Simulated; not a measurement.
**AlPH+ (triplet): one geometry, many settings**

Aim: run AlPH+ (triplet) at one geometry under a spread of methods and options, and see what each costs and gives.

Program: an electronic-structure code, Gaussian basis. Level of theory: the settings change from run to run. These are calculated values, not measurements.

27 further runs of the same task are left out: 8 for a known fault of the program, 5 that didn't finish, 14 set aside as unsound or not needed.

**1. The system**

The geometry is a PBE0/def2-TZVP stationary point (not a proven minimum) of the parent state, kept for this charge and spin.

3 atoms, charge 1, spin multiplicity 3.

Atoms are counted from 1 here; the program's logs count them from 0.

Bond lengths: Al1–P2 2.144 Å, Al1–H3 1.581 Å. Angles: P2–Al1–H3 180.0°.

**2. CASCI(2,5)/def2-SVP**

Contents of in.yaml:

```yaml
crystal:
  periodic: [false, false, false]
  atoms:
    - {symbol: Al, position_ang: [0.000000, 0.000000, 0.187600]}
    - {symbol: P, position_ang: [0.000000, 0.000000, -1.956600]}
    - {symbol: H, position_ang: [0.000000, 0.000000, 1.769000]}
basis:
  gaussian: {orbitals: def2-SVP}
total_charge: 1
magnetization: {spin_polarized: false, initial_magnetization: 2}
correlation: {active_space: {window: {electrons: 2, orbitals: 5}, fixed_orbitals: true}}
output: {forces: true}
```

Launch:

```bash
$ dft run in.yaml --threads 1 --pin off --events-out ev --progress --plain --max-ram 2393MiB
```

Output:

```text
Functional definition: HF
  name "HF"
  cite "Fock, Z. Phys. 61, 126 (1930) doi:10.1007/BF01340294"
  parent pbe
  exchange = exact_x
  correlation = 0
369 factors; integrals over basis functions are off by at most 1.0e-3 eV
mean field evaluation 1: about -15856.8732 eV, gradient 9.3e0 eV
mean field evaluation 2: about -15856.8768 eV, gradient 9.3e0 eV
mean field evaluation 4: about -15857.3400 eV, gradient 1.1e0 eV
mean field evaluation 8: about -15857.3471 eV, gradient 1.8e-4 eV
mean field -15857.34706574 eV, -582.7467561701 hartree, gradient 1.0e-6 eV, S^2 2.000000; 0 other end points of the search recorded, 0 dependent functions left out
reference -15857.34706574 eV, -582.7467561701 hartree; 15, 13 occupied and 26, 28 virtual orbitals, 369 factors
state -15857.36223843 eV, -582.7473137563 hartree
the calculation of the forces begins
Total energy: -15857.36223843 eV, -582.7473137563 hartree
Atom 0 at     0.000000     0.000000     0.187600 Å, force    -0.000000     0.000000     2.899007 eV/Å
Atom 1 at     0.000000     0.000000    -1.956600 Å, force     0.000000    -0.000000    -2.328813 eV/Å
Atom 2 at     0.000000     0.000000     1.769000 Å, force     0.000000    -0.000000    -0.570194 eV/Å
Dipole moment:     0.000000    -0.000000     0.692950 e Å
```

Run time: 1 s. Hardware: 1 thread of Intel Xeon at 2.50GHz, shared host.

From the report: 8 determinants; active occupations 1.00, 1.00, 0.00, 0.00, 0.00.

**3. CCSD on UHF/STO-3G**

Contents of in.yaml:

```yaml
crystal:
  periodic: [false, false, false]
  atoms:
    - {symbol: Al, position_ang: [0.000000, 0.000000, 0.187600]}
    - {symbol: P, position_ang: [0.000000, 0.000000, -1.956600]}
    - {symbol: H, position_ang: [0.000000, 0.000000, 1.769000]}
basis:
  gaussian: {orbitals: STO-3G}
total_charge: 1
magnetization: {spin_polarized: true, initial_magnetization: 2}
correlation: {method: ccsd, electrons: outside_noble_gas}
scf: {omitted_lower_state_checks: [cluster_reference]}
output: {forces: true}
```

Launched as before.

Output (excerpt; [...] marks lines left out):

```text
Functional definition: HF
  name "HF"
  cite "Fock, Z. Phys. 61, 126 (1930) doi:10.1007/BF01340294"
  parent pbe
[...]
197 factors; integrals over basis functions are off by at most 5.5e-5 eV
[...]
mean field -15682.56084415 eV, -576.3234810009 hartree, gradient 4.7e-6 eV, S^2 2.015409; 0 other end points of the search recorded, 0 dependent functions left out
10 core orbitals not correlated: weight in the atoms' cores, before any rotation towards them, 0.999 or more for the frozen orbitals, at most 0.000 for the correlated occupied ones
reference -15682.56084415 eV, -576.3234810009 hartree; 5, 3 occupied and 4, 6 virtual orbitals, 197 factors
second order -0.96755306 eV of doubles, -0.00000000 eV of singles
cycle   1  -1.24267023 eV  change   -2.8e-1 eV  update   6.2e-2
[...]
cycle  12  -1.45519778 eV  change   -1.8e-6 eV  update   1.0e-6
[...]
Total energy: -15684.01604193 eV, -576.3769585330 hartree
Atom 0 at     0.000000     0.000000     0.187600 Å, force     0.000000    -0.000000     3.369054 eV/Å
Atom 1 at     0.000000     0.000000    -1.956600 Å, force     0.000000     0.000000    -2.025810 eV/Å
Atom 2 at     0.000000     0.000000     1.769000 Å, force    -0.000000     0.000000    -1.343244 eV/Å
Dipole moment:    -0.000000    -0.000000     0.555531 e Å
Checks for a lower state left out: cluster_reference
```

Run time: 0.76 s. Hardware: 1 thread of Intel Xeon at 2.50GHz, shared host.

From the report: ⟨S²⟩ of the determinant 2.015 (pure triplet: 2.00); correlation -1.4552 eV; T1 0.021; largest double amplitude 0.11.

**4. MP2 on ROHF/STO-3G**

Contents of in.yaml:

```yaml
crystal:
  periodic: [false, false, false]
  atoms:
    - {symbol: Al, position_ang: [0.000000, 0.000000, 0.187600]}
    - {symbol: P, position_ang: [0.000000, 0.000000, -1.956600]}
    - {symbol: H, position_ang: [0.000000, 0.000000, 1.769000]}
basis:
  gaussian: {orbitals: STO-3G}
total_charge: 1
magnetization: {spin_polarized: false, initial_magnetization: 2}
correlation: {method: mp2, electrons: valence}
```

Launched as before.

Output:

```text
Functional definition: HF
  name "HF"
  cite "Fock, Z. Phys. 61, 126 (1930) doi:10.1007/BF01340294"
  parent pbe
  exchange = exact_x
  correlation = 0
197 factors; integrals over basis functions are off by at most 5.5e-5 eV
mean field evaluation 1: about -15681.6695 eV, gradient 1.3e1 eV
mean field evaluation 2: about -15681.6678 eV, gradient 1.3e1 eV
mean field evaluation 4: about -15682.4877 eV, gradient 1.8e0 eV
mean field evaluation 8: about -15682.5048 eV, gradient 1.9e-4 eV
mean field -15682.50478150 eV, -576.3214207367 hartree, gradient 2.6e-6 eV, S^2 2.000000; 0 other end points of the search recorded, 0 dependent functions left out
mean field evaluation 16: about -15682.5474 eV, gradient 6.9e-1 eV
10 core orbitals not correlated: weight in the atoms' cores, before any rotation towards them, 0.999 or more for the frozen orbitals, at most 0.000 for the correlated occupied ones
reference -15682.50478150 eV, -576.3214207367 hartree; 5, 3 occupied and 4, 6 virtual orbitals, 197 factors
second order -0.98823002 eV of doubles, -0.02554388 eV of singles
Total energy: -15683.51855540 eV, -576.3586762403 hartree
```

It took 0.37 s on 1 thread of Intel Xeon at 2.50GHz, shared host.

**5. MP2 on ROHF/cc-pVDZ**

in.yaml, as its differences from that of step 4:

```diff
@@ -7,5 +7,5 @@
 basis:
-  gaussian: {orbitals: STO-3G}
+  gaussian: {orbitals: cc-pVDZ}
 total_charge: 1
 magnetization: {spin_polarized: false, initial_magnetization: 2}
-correlation: {method: mp2, electrons: valence}
+correlation: {method: mp2, electrons: outside_noble_gas}
```

Launched as before.

Output:

```text
Functional definition: HF
  name "HF"
  cite "Fock, Z. Phys. 61, 126 (1930) doi:10.1007/BF01340294"
  parent pbe
  exchange = exact_x
  correlation = 0
416 factors; integrals over basis functions are off by at most 1.0e-3 eV
mean field evaluation 1: about -15862.0743 eV, gradient 9.3e0 eV
mean field evaluation 2: about -15862.0771 eV, gradient 9.3e0 eV
mean field evaluation 4: about -15862.5571 eV, gradient 1.1e0 eV
mean field evaluation 8: about -15862.5640 eV, gradient 1.5e-4 eV
mean field -15862.56397426 eV, -582.9384740220 hartree, gradient 2.2e-6 eV, S^2 2.000000; 0 other end points of the search recorded, 0 dependent functions left out
mean field evaluation 16: about -15862.6863 eV, gradient 2.2e-1 eV
10 core orbitals not correlated: weight in the atoms' cores, before any rotation towards them, 1.000 or more for the frozen orbitals, at most 0.000 for the correlated occupied ones
reference -15862.56397426 eV, -582.9384740220 hartree; 5, 3 occupied and 26, 28 virtual orbitals, 416 factors
second order -3.17537430 eV of doubles, -0.07230652 eV of singles
Total energy: -15865.81165508 eV, -583.0578240910 hartree
```

It took 1.2 s on 1 thread of Intel Xeon at 2.50GHz, shared host.

**6. CCSD(T) on UHF/cc-pVDZ**

Contents of in.yaml:

```yaml
crystal:
  periodic: [false, false, false]
  atoms:
    - {symbol: Al, position_ang: [0.000000, 0.000000, 0.187600]}
    - {symbol: P, position_ang: [0.000000, 0.000000, -1.956600]}
    - {symbol: H, position_ang: [0.000000, 0.000000, 1.769000]}
basis:
  gaussian: {orbitals: cc-pVDZ, fitting: {mean_field: def2-universal-jkfit}, point_charges: [{charge: 1.00, position_ang: [3.443, 0.185, 0.352]}]}
total_charge: 1
magnetization: {spin_polarized: true, initial_magnetization: 2}
correlation: {method: ccsd_t, electrons: outside_noble_gas}
accuracy: high
```

The command is unchanged.

Output (excerpt; [...] marks lines left out):

```text
Functional definition: HF
  name "HF"
  cite "Fock, Z. Phys. 61, 126 (1930) doi:10.1007/BF01340294"
  parent pbe
[...]
274 factors; integrals over basis functions are off by at most 3.8e-1 eV
[...]
mean field -15858.71089134 eV, -582.7968758363 hartree, gradient 2.9e-8 eV, S^2 2.014235; 2 other end points of the search recorded, 0 dependent functions left out
determinant -15858.71089134 eV, -582.7968758363 hartree, with singles and doubles -15862.69975054 eV, -582.9434637083 hartree
determinant -15857.04932515 eV, -582.7358144051 hartree, with singles and doubles -15861.16447226 eV, -582.8870432720 hartree
determinant -15856.70494531 eV, -582.7231586793 hartree, with singles and doubles -15860.83261000 eV, -582.8748475591 hartree
10 core orbitals not correlated: weight in the atoms' cores, before any rotation towards them, 1.000 or more for the frozen orbitals, at most 0.000 for the correlated occupied ones
reference -15858.71089134 eV, -582.7968758363 hartree; 5, 3 occupied and 26, 28 virtual orbitals, 274 factors
second order -3.14177311 eV of doubles, -0.00000000 eV of singles
cycle   1  -3.98885453 eV  change    4.7e-6 eV  update   8.1e-4
[...]
cycle  24  -3.98899880 eV  change  -2.4e-10 eV  update  7.0e-10
perturbative correction -0.12023328 eV, -0.0044184916 hartree
Total energy: -15862.82012341 eV, -582.9478873298 hartree
```

It took 3.5 s on 1 thread of Intel Xeon at 2.50GHz, shared host.

From the report: ⟨S²⟩ of the determinant 2.014 (pure triplet: 2.00); correlation -4.1092 eV; T1 0.021; largest double amplitude 0.04.

**7. CCSDT/6-31G**

Contents of in.yaml:

```yaml
crystal:
  periodic: [false, false, false]
  atoms:
    - {symbol: Al, position_ang: [0.000000, 0.000000, 0.187600]}
    - {symbol: P, position_ang: [0.000000, 0.000000, -1.956600]}
    - {symbol: H, position_ang: [0.000000, 0.000000, 1.769000]}
basis:
  gaussian: {orbitals: 6-31G}
total_charge: 1
magnetization: {spin_polarized: false, initial_magnetization: 2}
hamiltonian: {xc: {name: PBE0}}
correlation: {method: ccsdt, electrons: outside_noble_gas}
```

Same command.

Output (excerpt; [...] marks lines left out):

```text
Functional definition: PBE0
  name "PBE0"
  cite "Adamo & Barone, J. Chem. Phys. 110, 6158 (1999) doi:10.1063/1.478522"
  cite "Perdew, Burke & Ernzerhof, Phys. Rev. Lett. 77, 3865 (1996) doi:10.1103/PhysRevLett.77.3865"
  parent pbe
[...]
544 factors; integrals over basis functions are off by at most 7.5e-8 eV
[...]
mean field -15883.49025557 eV, -583.7075006759 hartree, gradient 4.2e-7 eV, S^2 2.000000; 0 other end points of the search recorded, 0 dependent functions left out
[...]
10 core orbitals not correlated: weight in the atoms' cores, before any rotation towards them, 1.000 or more for the frozen orbitals, at most 0.000 for the correlated occupied ones
reference -15860.24230801 eV, -582.8531543610 hartree; 5, 3 occupied and 13, 15 virtual orbitals, 544 factors
second order -1.50461587 eV of doubles, -0.14679553 eV of singles
cycle   1  -1.90326610 eV  change   -2.6e-1 eV  update   6.4e-2
[...]
cycle  16  -2.13082417 eV  change    3.0e-7 eV  update   4.9e-7
Total energy: -15862.37313218 eV, -582.9314607049 hartree
```

It took 5.5 s on 1 thread of Intel Xeon at 2.50GHz, shared host.

From the report: correlation -2.1308 eV; T1 0.019; largest double amplitude 0.07. The orbitals are Kohn-Sham ones, so correlation energy and T1 don't compare with those on Hartree-Fock orbitals.

**8. CCSD on UHF/cc-pVDZ**

Contents of in.yaml:

```yaml
crystal:
  periodic: [false, false, false]
  atoms:
    - {symbol: Al, position_ang: [0.000000, 0.000000, 0.187600]}
    - {symbol: P, position_ang: [0.000000, 0.000000, -1.956600]}
    - {symbol: H, position_ang: [0.000000, 0.000000, 1.769000]}
basis:
  gaussian: {orbitals: cc-pVDZ}
total_charge: 1
magnetization: {spin_polarized: true, initial_magnetization: 2}
correlation: {method: ccsd, electrons: outside_noble_gas, diis_vectors: 2}
scf: {omitted_lower_state_checks: [cluster_reference]}
```

Launched as before.

Output (excerpt; [...] marks lines left out):

```text
Functional definition: HF
  name "HF"
  cite "Fock, Z. Phys. 61, 126 (1930) doi:10.1007/BF01340294"
  parent pbe
[...]
416 factors; integrals over basis functions are off by at most 1.0e-3 eV
[...]
mean field -15862.68762228 eV, -582.9430180029 hartree, gradient 3.3e-6 eV, S^2 2.014424; 0 other end points of the search recorded, 0 dependent functions left out
10 core orbitals not correlated: weight in the atoms' cores, before any rotation towards them, 1.000 or more for the frozen orbitals, at most 0.000 for the correlated occupied ones
reference -15862.68762228 eV, -582.9430180029 hartree; 5, 3 occupied and 26, 28 virtual orbitals, 416 factors
second order -3.09559243 eV of doubles, -0.00000000 eV of singles
cycle   1  -3.67845537 eV  change   -5.8e-1 eV  update   6.6e-2
[...]
cycle  12  -3.92344051 eV  change   -3.0e-6 eV  update   6.6e-6
Total energy: -15866.61106279 eV, -583.0872017821 hartree
Checks for a lower state left out: cluster_reference
```

Run time: 1.5 s. Hardware: 1 thread of Intel Xeon at 2.50GHz, shared host.

From the report: ⟨S²⟩ of the determinant 2.014 (pure triplet: 2.00); correlation -3.9234 eV; T1 0.019; largest double amplitude 0.06.

**9. MP2 on ROHF/6-31G**

Contents of in.yaml:

```yaml
crystal:
  periodic: [false, false, false]
  atoms:
    - {symbol: Al, position_ang: [0.000000, 0.000000, 0.187600]}
    - {symbol: P, position_ang: [0.000000, 0.000000, -1.956600]}
    - {symbol: H, position_ang: [0.000000, 0.000000, 1.769000]}
basis:
  gaussian: {orbitals: 6-31G}
total_charge: 1
magnetization: {spin_polarized: false, initial_magnetization: 2}
correlation: {method: mp2, electrons: outside_noble_gas}
```

Same command.

Output (excerpt; [...] marks lines left out):

```text
Functional definition: HF
  name "HF"
  cite "Fock, Z. Phys. 61, 126 (1930) doi:10.1007/BF01340294"
  parent pbe
[...]
310 factors; integrals over basis functions are off by at most 1.3e-4 eV
[...]
mean field -15860.46227332 eV, -582.8612379371 hartree, gradient 3.6e-6 eV, S^2 2.000000; 7 other end points of the search recorded, 0 dependent functions left out
[...]
10 core orbitals not correlated: weight in the atoms' cores, before any rotation towards them, 1.000 or more for the frozen orbitals, at most 0.000 for the correlated occupied ones
reference -15860.46227332 eV, -582.8612379371 hartree; 5, 3 occupied and 13, 15 virtual orbitals, 310 factors
second order -1.36733061 eV of doubles, -0.03054445 eV of singles
Total energy: -15861.86014838 eV, -582.9126088981 hartree
```

Run time: 2.3 s. Hardware: 1 thread of Intel Xeon at 2.50GHz, shared host.

**10. HF/STO-3G**

Contents of in.yaml:

```yaml
crystal:
  periodic: [false, false, false]
  atoms:
    - {symbol: Al, position_ang: [0.000000, 0.000000, 0.187600]}
    - {symbol: P, position_ang: [0.000000, 0.000000, -1.956600]}
    - {symbol: H, position_ang: [0.000000, 0.000000, 1.769000]}
basis:
  gaussian: {orbitals: STO-3G}
total_charge: 1
magnetization: {spin_polarized: true, initial_magnetization: 2}
hamiltonian: {xc: hf}
output: {orbitals: {seedname: orbitals}}
```

The command is unchanged.

Output:

```text
Functional definition: HF
  name "HF"
  cite "Fock, Z. Phys. 61, 126 (1930) doi:10.1007/BF01340294"
  parent pbe
  exchange = exact_x
  correlation = 0
197 factors; integrals over basis functions are off by at most 5.5e-5 eV
mean field evaluation 1: about -15681.6397 eV, gradient 9.9e0 eV
mean field evaluation 2: about -15681.6379 eV, gradient 9.8e0 eV
mean field evaluation 4: about -15682.5474 eV, gradient 6.9e-1 eV
mean field evaluation 8: about -15682.5608 eV, gradient 7.6e-3 eV
mean field -15682.56084415 eV, -576.3234810009 hartree, gradient 2.5e-5 eV, S^2 2.015409; 0 other end points of the search recorded, 0 dependent functions left out
reference -15682.56084415 eV, -576.3234810009 hartree; 15, 13 occupied and 4, 6 virtual orbitals, 197 factors
Total energy: -15682.56084415 eV, -576.3234810009 hartree
```

Wall time 0.34 s (1 thread of Intel Xeon at 2.50GHz, shared host).

From the report: ⟨S²⟩ of the determinant 2.015 (pure triplet: 2.00).

**11. The runs in one table**

Where basis and cores are those of an earlier UCCSDT(Q)/cc-pVDZ run (-15866.7551 eV), and the state is the same kind, the miss against it is given.

```
                                         level         correlated  functions  energy (eV)  from UCCSDT(Q) (meV)    time
                           CASCI(2,5)/def2-SVP                            41  -15857.3622                           1 s
                            CCSD on UHF/STO-3G  outside noble gas         19  -15684.0160                        0.76 s
                            MP2 on ROHF/STO-3G            valence         19  -15683.5186                        0.37 s
                           MP2 on ROHF/cc-pVDZ  outside noble gas         41  -15865.8117                 943.5   1.2 s
CCSD(T) on UHF/cc-pVDZ (beside a point charge)  outside noble gas         41  -15862.8201                         3.5 s
                CCSDT/6-31G (on PBE0 orbitals)  outside noble gas         28  -15862.3731                         5.5 s
                           CCSD on UHF/cc-pVDZ  outside noble gas         41  -15866.6111                 144.0   1.5 s
                             MP2 on ROHF/6-31G  outside noble gas         28  -15861.8601                         2.3 s
                                     HF/STO-3G                            19  -15682.5608                        0.34 s
```

**12. Summary of results**

| quantity | value |
| --- | --- |
| runs | 9 |
| quickest | HF/STO-3G, 0.34 s |
| slowest | CCSDT/6-31G (on PBE0 orbitals), 5.5 s |

**Reading.** Total energies in different bases, with other cores or another treatment of relativity can't be set against each other. CCSDT/6-31G (on PBE0 orbitals) took 16 times as long as HF/STO-3G; the jobs differ in more than the method. Among the correlated runs with a miss given, it spans +144 to +943 meV.
